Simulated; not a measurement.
# C₃H₅NO: one molecule under many settings

How do the results and run time of C₃H₅NO respond when the settings are drawn wide?

Method: the settings change from run to run; program: unnamed code, Gaussian basis.

## 1. The molecule

The geometry comes from an earlier relaxation with PBE0-D4 in a triple-zeta def2 set; it is a stationary point, not always the lowest conformer.

SMILES `NC1=C(O)C1`, 10 atoms, charge 0, spin multiplicity 1.

Atoms are counted from 1 here; the program's logs count them from 0.

Bond lengths: N1–C2 1.371 Å, N1–H6 1.009 Å, N1–H7 1.009 Å, C2–C3 1.288 Å, C2–C5 1.507 Å, C3–O4 1.343 Å, C3–C5 1.485 Å, O4–H8 0.961 Å, C5–H9 1.099 Å, C5–H10 1.096 Å. Angles: C2–N1–H6 113.9°, C2–N1–H7 113.8°, H6–N1–H7 111.4°, N1–C2–C3 154.0°, N1–C2–C5 140.1°, C3–C2–C5 63.6°, C2–C3–O4 148.5°, C2–C3–C5 65.4°, O4–C3–C5 144.4°, C3–O4–H8 108.2°, C2–C5–C3 51.0°, C2–C5–H9 119.2°, C2–C5–H10 119.6°, C3–C5–H9 120.5°, C3–C5–H10 120.5°, H9–C5–H10 112.8°.

Geometry (Å):

```xyz
10
charge 0, multiplicity 1
N    -1.11909    1.22939   -0.81439
C    -0.27239    0.29520   -0.27665
C     0.00319   -0.83459    0.27659
O    -0.42371   -2.03434    0.70339
C     1.04167    0.21095    0.45656
H    -1.94873    0.83654   -1.23359
H    -0.66490    1.88057   -1.43717
H     0.33722   -2.52943    1.01879
H     1.15257    0.72650    1.42108
H     1.97737    0.16820   -0.11162
```

## 2. wB97X-V/def2-mTZVP

Set apart from the defaults: atoms shaken by 0.15 Å, density fitting with cc-pVTZ-jkfit.

Contents of in.yaml:

```yaml
crystal:
  periodic: [false, false, false]
  atoms:
    - {symbol: N, position_ang: [-1.093668, 1.217453, -0.810200]}
    - {symbol: C, position_ang: [-0.452483, 0.442889, -0.045349]}
    - {symbol: C, position_ang: [-0.169263, -1.154102, 0.413437]}
    - {symbol: O, position_ang: [-0.580089, -2.212637, 0.873619]}
    - {symbol: C, position_ang: [1.147061, 0.247547, 0.664509]}
    - {symbol: H, position_ang: [-1.934981, 1.087444, -1.616782]}
    - {symbol: H, position_ang: [-0.734039, 1.881754, -1.701456]}
    - {symbol: H, position_ang: [0.171634, -2.374858, 1.217130]}
    - {symbol: H, position_ang: [1.067279, 0.573202, 1.336315]}
    - {symbol: H, position_ang: [1.769561, 0.346914, -0.228232]}
basis:
  gaussian: {orbitals: def2-mTZVP, fitting: {mean_field: cc-pVTZ-jkfit}}
hamiltonian: {xc: {name: wB97X-V}}
output: {forces: true}
```

Started as:

```console
dft run in.yaml --threads 2 --pin off --events-out ev --progress --plain --max-ram 4352MiB
```

Standard output (excerpt; [...] marks lines left out):

```text
Functional definition: wB97X-V
  name "wB97X-V"
  cite "Mardirossian & Head-Gordon, Phys. Chem. Chem. Phys. 16, 9904 (2014) doi:10.1039/C3CP54374A"
  cite "Becke, J. Chem. Phys. 107, 8554 (1997) doi:10.1063/1.475007"
  cite "Vydrov & Van Voorhis, J. Chem. Phys. 133, 244103 (2010) doi:10.1063/1.3521275"
[...]
      + integral(e_c_pw_opposite_spin*poly(b97_u_opposite, cos0, cos1)) + vv10(b, c)
545 factors; integrals over basis functions are off by at most 1.8e-1 eV
545 factors; integrals over basis functions are off by at most 1.8e-5 eV
[...]
mean field -6714.38329829 eV, -246.7490350395 hartree, gradient 6.1e-5 eV, S^2 0.000000; 0 other end points of the search recorded, 0 dependent functions left out
[...]
reference -6714.38329643 eV, -246.7490349714 hartree; 19, 19 occupied and 96, 96 virtual orbitals, 545 factors
Total energy: -6714.38329643 eV, -246.7490349714 hartree
Atom 0 at    -1.093668     1.217453    -0.810200 Å, force    -4.897709     6.416738    -9.940083 eV/Å
Atom 1 at    -0.452483     0.442889    -0.045349 Å, force     4.947491   -11.129589     6.140573 eV/Å
Atom 2 at    -0.169263    -1.154102     0.413437 Å, force     2.245814    16.697988    -8.064034 eV/Å
Atom 3 at    -0.580089    -2.212637     0.873619 Å, force    -9.538579    -2.780695    -0.559432 eV/Å
Atom 4 at     1.147061     0.247547     0.664509 Å, force    -3.344146   -16.601800   -32.890730 eV/Å
Atom 5 at    -1.934981     1.087444    -1.616782 Å, force     1.585303    -1.592053     4.401111 eV/Å
Atom 6 at    -0.734039     1.881754    -1.701456 Å, force     1.446624    -1.584756     3.493095 eV/Å
Atom 7 at     0.171634    -2.374858     1.217130 Å, force     8.611607    -4.535669     5.534568 eV/Å
Atom 8 at     1.067279     0.573202     1.336315 Å, force    -1.880665    15.446628    30.577289 eV/Å
Atom 9 at     1.769561     0.346914    -0.228232 Å, force     0.824260    -0.336793     1.307643 eV/Å
Dipole moment:     0.105616     0.115590    -0.311264 e Å
```

Run time: 6.5 s. Hardware: 2 threads of AMD EPYC 7R43, shared host.

Largest force 36.995 eV/Å, dipole 1.67 D.

## 3. SPW92/cc-pVDZ

This run has charge -1, multiplicity 2, atoms shaken by 0.15 Å, a point charge of 0.50 e beside it.

Contents of in.yaml:

```yaml
crystal:
  periodic: [false, false, false]
  atoms:
    - {symbol: N, position_ang: [-1.055737, 1.200741, -0.916851]}
    - {symbol: C, position_ang: [-0.523515, 0.091042, -0.213431]}
    - {symbol: C, position_ang: [0.277222, -0.920229, 0.053043]}
    - {symbol: O, position_ang: [-0.555932, -2.135848, 0.726252]}
    - {symbol: C, position_ang: [1.049736, 0.325245, 0.527513]}
    - {symbol: H, position_ang: [-2.004540, 0.942488, -1.130693]}
    - {symbol: H, position_ang: [-0.630106, 1.656230, -1.197713]}
    - {symbol: H, position_ang: [0.266388, -2.481083, 0.926074]}
    - {symbol: H, position_ang: [1.010059, 1.044902, 1.416877]}
    - {symbol: H, position_ang: [1.919832, 0.207820, -0.251135]}
basis:
  gaussian: {orbitals: cc-pVDZ, point_charges: [{charge: 0.50, position_ang: [5.399, 0.620, -0.852]}]}
total_charge: -1
magnetization: {spin_polarized: true, initial_magnetization: 1}
hamiltonian: {xc: {name: SPW92}}
```

Same command.

Standard output:

```text
Functional definition: SPW92
  name "SPW92"
  cite "Dirac, Proc. Camb. Phil. Soc. 26, 376 (1930) doi:10.1017/S0305004100016108"
  cite "Slater, Phys. Rev. 81, 385 (1951) doi:10.1103/PhysRev.81.385"
  cite "Perdew & Wang, Phys. Rev. B 45, 13244 (1992) doi:10.1103/PhysRevB.45.13244"
  exchange = slater_x
  correlation = pw_c
1163 factors; their error is unknown
mean field evaluation 1: about -6654.4057 eV, gradient 4.1e1 eV
mean field evaluation 2: about -6642.1040 eV, gradient 6.4e1 eV
mean field evaluation 4: about -6661.5734 eV, gradient 7.9e0 eV
mean field evaluation 8: about -6661.8923 eV, gradient 1.6e-1 eV
mean field evaluation 16: about -6661.8384 eV, gradient 2.4e-3 eV
mean field -6661.83841737 eV, -244.8180462822 hartree, gradient 3.0e-5 eV, S^2 0.751591; 2 other end points of the search recorded, 0 dependent functions left out
reference -6661.83844778 eV, -244.8180473997 hartree; 20, 19 occupied and 75, 76 virtual orbitals, 1163 factors
Total energy: -6661.83844778 eV, -244.8180473997 hartree
```

Wall time 1.9 s (2 threads of AMD EPYC 7R43, shared host).

⟨S²⟩ 0.752.

## 4. rPW86-PBE/def2-TZVPD

Options: density fitting with cc-pVTZ-jkfit.

Contents of in.yaml:

```yaml
crystal:
  periodic: [false, false, false]
  atoms:
    - {symbol: N, position_ang: [-1.119095, 1.229394, -0.814386]}
    - {symbol: C, position_ang: [-0.272390, 0.295205, -0.276647]}
    - {symbol: C, position_ang: [0.003192, -0.834588, 0.276589]}
    - {symbol: O, position_ang: [-0.423712, -2.034343, 0.703386]}
    - {symbol: C, position_ang: [1.041665, 0.210947, 0.456562]}
    - {symbol: H, position_ang: [-1.948725, 0.836545, -1.233589]}
    - {symbol: H, position_ang: [-0.664896, 1.880567, -1.437171]}
    - {symbol: H, position_ang: [0.337219, -2.529432, 1.018787]}
    - {symbol: H, position_ang: [1.152575, 0.726505, 1.421085]}
    - {symbol: H, position_ang: [1.977368, 0.168200, -0.111618]}
basis:
  gaussian: {orbitals: def2-TZVPD, fitting: {mean_field: cc-pVTZ-jkfit}}
hamiltonian: {xc: {name: rPW86-PBE}}
output: {forces: true}
```

Launched as before.

Standard output (excerpt; [...] marks lines left out):

```text
Functional definition: rPW86-PBE
  name "rPW86-PBE"
  cite "Murray, Lee & Langreth, J. Chem. Theory Comput. 5, 2754 (2009) doi:10.1021/ct900365q"
  cite "Perdew, Burke & Ernzerhof, Phys. Rev. Lett. 77, 3865 (1996) doi:10.1103/PhysRevLett.77.3865"
  parent pbe
[...]
545 factors; integrals over basis functions are off by at most 6.6e-1 eV
[...]
mean field -6743.61604282 eV, -247.8233185864 hartree, gradient 4.9e-5 eV, S^2 0.000000; 0 other end points of the search recorded, 0 dependent functions left out
[...]
reference -6743.61617669 eV, -247.8233235061 hartree; 19, 19 occupied and 214, 214 virtual orbitals, 545 factors
Total energy: -6743.61617669 eV, -247.8233235061 hartree
Atom 0 at    -1.119095     1.229394    -0.814386 Å, force    -0.186724     0.241981     0.097568 eV/Å
Atom 1 at    -0.272390     0.295205    -0.276647 Å, force    -0.064858     0.255098    -0.233963 eV/Å
Atom 2 at     0.003192    -0.834588     0.276589 Å, force     0.241464    -0.019243    -0.024618 eV/Å
Atom 3 at    -0.423712    -2.034343     0.703386 Å, force    -0.684319    -0.511617     0.113157 eV/Å
Atom 4 at     1.041665     0.210947     0.456562 Å, force     0.306596     0.125419     0.112071 eV/Å
Atom 5 at    -1.948725     0.836545    -1.233589 Å, force    -0.281663    -0.070395    -0.148064 eV/Å
Atom 6 at    -0.664896     1.880567    -1.437171 Å, force     0.093238     0.243636    -0.202376 eV/Å
Atom 7 at     0.337219    -2.529432     1.018787 Å, force     0.408607    -0.342904     0.209919 eV/Å
Atom 8 at     1.152575     0.726505     1.421085 Å, force     0.031265     0.075774     0.137788 eV/Å
Atom 9 at     1.977368     0.168200    -0.111618 Å, force     0.136394     0.002251    -0.061482 eV/Å
Dipole moment:     0.092863    -0.009402    -0.217383 e Å
```

Wall time 10 s (2 threads of AMD EPYC 7R43, shared host).

Largest force 0.862 eV/Å, dipole 1.14 D.

## 5. B3LYP/def2-TZVP

in.yaml, as its differences from that of step 4:

```diff
@@ -14,4 +14,4 @@
 basis:
-  gaussian: {orbitals: def2-TZVPD, fitting: {mean_field: cc-pVTZ-jkfit}}
-hamiltonian: {xc: {name: rPW86-PBE}}
+  gaussian: {orbitals: def2-TZVP}
+hamiltonian: {xc: {name: B3LYP}}
 output: {forces: true}
```

Same command.

Standard output (excerpt; [...] marks lines left out):

```text
Functional definition: B3LYP
  name "B3LYP"
  cite "Stephens, Devlin, Chabalowski & Frisch, J. Phys. Chem. 98, 11623 (1994) doi:10.1021/j100096a001"
  cite "Becke, Phys. Rev. A 38, 3098 (1988) doi:10.1103/PhysRevA.38.3098"
  cite "Lee, Yang & Parr, Phys. Rev. B 37, 785 (1988) doi:10.1103/PhysRevB.37.785"
  cite "Vosko, Wilk & Nusair, Can. J. Phys. 58, 1200 (1980) doi:10.1139/p80-159"
[...]
1066 factors; their error is unknown
[...]
mean field -6729.40902162 eV, -247.3012201872 hartree, gradient 3.5e-5 eV, S^2 0.000000; 0 other end points of the search recorded, 0 dependent functions left out
[...]
reference -6729.40928043 eV, -247.3012296982 hartree; 19, 19 occupied and 166, 166 virtual orbitals, 1066 factors
Total energy: -6729.40928043 eV, -247.3012296982 hartree
Atom 0 at    -1.119095     1.229394    -0.814386 Å, force    -0.135160     0.135350    -0.069507 eV/Å
Atom 1 at    -0.272390     0.295205    -0.276647 Å, force     0.023763    -0.168561     0.030660 eV/Å
Atom 2 at     0.003192    -0.834588     0.276589 Å, force     0.005730     0.241791    -0.163437 eV/Å
Atom 3 at    -0.423712    -2.034343     0.703386 Å, force    -0.188958    -0.257477     0.089581 eV/Å
Atom 4 at     1.041665     0.210947     0.456562 Å, force     0.272159     0.105022     0.108851 eV/Å
Atom 5 at    -1.948725     0.836545    -1.233589 Å, force    -0.064252     0.008986    -0.028210 eV/Å
Atom 6 at    -0.664896     1.880567    -1.437171 Å, force    -0.000916     0.055393    -0.039750 eV/Å
Atom 7 at     0.337219    -2.529432     1.018787 Å, force     0.080066    -0.124899     0.059970 eV/Å
Atom 8 at     1.152575     0.726505     1.421085 Å, force     0.019082    -0.007129    -0.021333 eV/Å
Atom 9 at     1.977368     0.168200    -0.111618 Å, force    -0.011512     0.011523     0.033175 eV/Å
Dipole moment:     0.110869    -0.013361    -0.226087 e Å
```

Wall time 5.5 s (2 threads of AMD EPYC 7R43, shared host).

Largest force 0.332 eV/Å, dipole 1.21 D.

(Continued in part 2 of 2.)
